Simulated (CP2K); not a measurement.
**C2H5F (SMILES CCF): PBE/TZV2P-MOLOPT-PBE-GTH (core potential)**

Aim: the energy change on altering one bond length of C2H5F at PBE/TZV2P-MOLOPT-PBE-GTH (core potential), from 2 runs. 

The results are computed with CP2K 2026.2.

**The experiment to reproduce.**

From NIST CCCBDB, for the gas: dipole moment 1.96 D.

The runs below are set against these values where they give the same quantity.

## (1) The molecule

C2H5F has 8 atoms, charge 0, and is taken as a singlet. SMILES: `CCF`. The shape is that of a PBE0-D4/def2-TZVP optimisation.

Bond lengths: C1–C2 1.504 Å, C2–F3 1.386 Å, C1–H4 1.093 Å, C1–H5 1.092 Å, C1–H6 1.091 Å, C2–H7 1.094 Å, C2–H8 1.094 Å. Some angles: C1–C2–F3 110.1°, C1–C2–H7 111.6°, C1–C2–H8 111.6°, F3–C2–H7 107.4°, F3–C2–H8 107.4°, C2–C1–H4 109.9°, C2–C1–H5 110.8°, C2–C1–H6 110.8°, H7–C2–H8 108.6°, H4–C1–H5 108.4°.

## (2) A single-point energy at PBE/TZV2P-MOLOPT-PBE-GTH (core potential)

The input, molecule.inp:

```
&global
   project_name molecule
   run_type ENERGY
   print_level MEDIUM
&end global

&force_eval
   method QUICKSTEP
   &dft
      basis_set_file_name BASIS_MOLOPT_UZH
      potential_file_name POTENTIAL_UZH
      ! Quickstep
      &qs
         method GPW
         eps_default 1.0E-10
      &end qs
      &mgrid
         cutoff 400
         rel_cutoff 50
         ngrids 4
      &end mgrid
      ! no periodic images
      &poisson
         periodic NONE
         poisson_solver WAVELET
      &end poisson
      ! self-consistent field
      &scf
         scf_guess ATOMIC
         eps_scf 1.0E-06
         max_scf 150
         added_mos 5
         &diagonalization
            algorithm STANDARD
         &end diagonalization
         &mixing
            method PULAY_MIXING
            alpha 0.3
            nbuffer 8
         &end mixing
      &end scf
      ! exchange and correlation
      &xc
         &xc_functional PBE
         &end xc_functional
      &end xc
      ! extra output
      &print
         &moments
            periodic F
            reference COM
            max_moment 1
         &end moments
         &mo ON
            energies T
            occupation_numbers T
            ndigits 6
            &each
               qs_scf 0
            &end each
            add_last NUMERIC
         &end mo
         &hirshfeld OFF
         &end hirshfeld
      &end print
   &end dft
   ! atoms, cell and kinds
   &subsys
      &cell
         abc 13.1 13.1 13.1
         periodic NONE
      &end cell
      &coord
         C     -0.431700     0.566900    -0.264600
         C      0.378400    -0.599100     0.230500
         F      1.663300    -0.186400     0.546500
         H     -1.443900     0.237400    -0.512600
         H      0.018600     0.998500    -1.160400
         H     -0.500300     1.343000     0.499800
         H      0.464000    -1.381500    -0.529800
         H     -0.056300    -1.036000     1.134800
      &end coord
      &topology
         &center_coordinates
         &end center_coordinates
      &end topology
      &kind C
         basis_set TZV2P-MOLOPT-PBE-GTH-q4
         potential GTH-PBE-q4
      &end kind
      &kind F
         basis_set TZV2P-MOLOPT-PBE-GTH-q7
         potential GTH-PBE-q7
      &end kind
      &kind H
         basis_set TZV2P-MOLOPT-PBE-GTH-q1
         potential GTH-PBE-q1
      &end kind
   &end subsys
&end force_eval
```

Command:

```console
$ OMP_NUM_THREADS=1 cp2k.psmp -i molecule.inp > molecule.out 2>&1
```

The log of the run:

```text
CP2K| version string:                                       CP2K version 2026.2
[...]
 GLOBAL| Method name                                                        CP2K
[...]
 GLOBAL| Run type                                                         ENERGY
[...]
 DFT| Spin restricted Kohn-Sham (RKS) calculation                            RKS
 DFT| Multiplicity                                                             1
[...]
 DFT| Charge                                                                   0
[...]
 FUNCTIONAL| PBE:
 QS| Method:                                                                 GPW
[...]
 QS| Density cutoff [a.u.]:                                                200.0
[...]
 QS| Relative density cutoff [a.u.]:                                        25.0
[...]
                             - Atoms:                                          8
[...]
                             - Spherical basis functions:                    157
[...]
 Number of electrons:                                                         20
[...]
     1 NoMix/Diag. 0.30E+00    3.7     0.78608746       -38.2342567750 -3.82E+01
[...]
    19 Pulay/Diag. 0.30E+00    3.7     0.00000091       -38.5971074658  1.74E-06
  *** SCF run converged in    19 steps ***
[...]
  Overlap energy of the core charge distribution:               0.00000150347010
  Self energy of the core charge distribution:                -98.04822807707438
  Core Hamiltonian energy:                                     29.06069615791492
  Hartree energy:                                              40.35908762514280
  Exchange-correlation energy:                                 -9.96866467527311
  Total energy:                                               -38.59710746581968
[...]
                     Mulliken Population Analysis
 #  Atom  Element  Kind  Atomic population                           Net charge
       1     C        1          3.844928                              0.155072
       2     C        1          3.563643                              0.436357
       3     F        2          7.329947                             -0.329947
       4     H        3          1.062425                             -0.062425
       5     H        3          1.049707                             -0.049707
       6     H        3          1.049617                             -0.049617
       7     H        3          1.049842                             -0.049842
       8     H        3          1.049891                             -0.049891
 # Total charge                             20.000000                 -0.000000
[...]
  Dipole moment [Debye]
    X= -0.1749596E+01 Y= -0.3314132E+00 Z= -0.4779845E+00  Total=      1.8437433
 ENERGY| Total FORCE_EVAL ( QS ) energy [hartree]            -38.597107465819676
[...]
```

It took 74 s on 1 thread of Arm Neoverse V1, shared host; peak memory 2.5 GiB.

## (3) The distorted shape

The input, molecule.xyz:

```xyz
8

C     -0.656833     0.351117     0.183265
C      0.153267    -0.814883     0.678365
F      1.438167    -0.402183     0.994365
H     -1.669033     0.021617    -0.064735
H      0.018600     0.998500    -1.160400
H     -0.725433     1.127217     0.947665
H      0.238867    -1.597283    -0.081935
H     -0.281433    -1.251783     1.582665
```

The input, calc.inp:

```
&FORCE_EVAL
  METHOD QS
  &DFT
    BASIS_SET_FILE_NAME BASIS_MOLOPT_UZH
    POTENTIAL_FILE_NAME POTENTIAL_UZH
    &QS
      METHOD GPW
      EPS_DEFAULT 1.0E-10
    &END
    &MGRID
      CUTOFF 400
      REL_CUTOFF 50
      NGRIDS 4
    &END
    &POISSON
      PERIODIC NONE
      POISSON_SOLVER WAVELET
    &END
    &SCF
      SCF_GUESS ATOMIC
      EPS_SCF 1.0E-06
      MAX_SCF 50
      &OT
        MINIMIZER DIIS
        PRECONDITIONER FULL_ALL
      &END
      &OUTER_SCF
        EPS_SCF 1.0E-06
        MAX_SCF 10
      &END
    &END
    &XC
      &XC_FUNCTIONAL PBE
      &END
    &END
    &PRINT
      &MOMENTS
        PERIODIC F
        REFERENCE COM
        MAX_MOMENT 1
      &END
      &MO_CUBES
        NLUMO 3
        NHOMO -1
        WRITE_CUBE F
      &END
      &HIRSHFELD OFF
      &END
    &END
  &END
  &SUBSYS
    &CELL
      ABC 13.1 13.1 13.1
      PERIODIC NONE
    &END
    &TOPOLOGY
      COORD_FILE_NAME molecule.xyz
      COORD_FILE_FORMAT XYZ
      &CENTER_COORDINATES
      &END
    &END
    &KIND C
      BASIS_SET TZV2P-MOLOPT-PBE-GTH-q4
      POTENTIAL GTH-PBE-q4
    &END
    &KIND F
      BASIS_SET TZV2P-MOLOPT-PBE-GTH-q7
      POTENTIAL GTH-PBE-q7
    &END
    &KIND H
      BASIS_SET TZV2P-MOLOPT-PBE-GTH-q1
      POTENTIAL GTH-PBE-q1
    &END
  &END
&END
&GLOBAL
  PROJECT calc
  RUN_TYPE ENERGY
  PRINT_LEVEL MEDIUM
&END
```

Command:

```console
$ OMP_NUM_THREADS=1 cp2k.psmp -i calc.inp -o calc.out
```

The log of the run (excerpt; [...] marks lines left out):

```text
CP2K| version string:                                       CP2K version 2026.2
[...]
 GLOBAL| Method name                                                        CP2K
[...]
 GLOBAL| Run type                                                         ENERGY
[...]
 DFT| Spin restricted Kohn-Sham (RKS) calculation                            RKS
 DFT| Multiplicity                                                             1
[...]
 DFT| Charge                                                                   0
[...]
 FUNCTIONAL| PBE:
 QS| Method:                                                                 GPW
[...]
 QS| Density cutoff [a.u.]:                                                200.0
[...]
 QS| Relative density cutoff [a.u.]:                                        25.0
[...]
                             - Atoms:                                          8
[...]
                             - Spherical basis functions:                    157
[...]
 Number of electrons:                                                         20
[...]
     1 OT DIIS     0.15E+00    3.8     0.13210396       -35.5092492166 -3.55E+01
[...]
    30 OT DIIS     0.15E+00    3.4     0.00000095       -38.5262962768 -7.29E-10
  *** SCF run converged in    30 steps ***
[...]
  Overlap energy of the core charge distribution:               0.00000119513432
  Self energy of the core charge distribution:                -98.04822807707438
  Core Hamiltonian energy:                                     28.74000694052989
  Hartree energy:                                              40.61914209969689
  Exchange-correlation energy:                                 -9.83721843510504
  Total energy:                                               -38.52629627681832
[...]
                     Mulliken Population Analysis
 #  Atom  Element  Kind  Atomic population                           Net charge
       1     C        1          3.893881                              0.106119
       2     C        1          3.619190                              0.380810
       3     F        2          7.319732                             -0.319732
       4     H        3          1.046724                             -0.046724
[...]
  Dipole moment [Debye]
    X= -0.1856892E+01 Y= -0.6324129E+00 Z= -0.2549857E-01  Total=      1.9617964
[...]
 HOMO - LUMO gap [eV] :    6.245789
 ENERGY| Total FORCE_EVAL ( QS ) energy [hartree]            -38.526296276818321
[...]
```

Wall time 99 s (1 thread of Arm Neoverse V1, shared host); peak memory 1.4 GiB.

## (4) Outcome

At PBE/TZV2P-MOLOPT-PBE-GTH (core potential):

```
                                                         quantity         value
                                        first shape: total energy  -38.59711 Eh
                                       first shape: dipole moment        1.84 D
                                         first shape: HOMO energy      -7.65 eV
                                         first shape: LUMO energy       1.41 eV
                                       first shape: HOMO–LUMO gap       9.06 eV
                                    distorted shape: total energy  -38.52630 Eh
                                   distorted shape: dipole moment        1.96 D
                                     distorted shape: HOMO energy      -7.41 eV
                                     distorted shape: LUMO energy      -1.17 eV
                                   distorted shape: HOMO–LUMO gap       6.25 eV
energy change with the C1–H5 bond stretched from 1.092 to 1.637 Å      1.927 eV
```

With the C1–H5 bond stretched from 1.092 to 1.637 Å the energy rises by 1.93 eV (186 kJ/mol). The first shape isn't relaxed at this level, so the change isn't measured from a minimum. Experiment gives 1.96 D for the dipole moment (NIST CCCBDB), so the computed value is 0.12 D (6 %) too low.
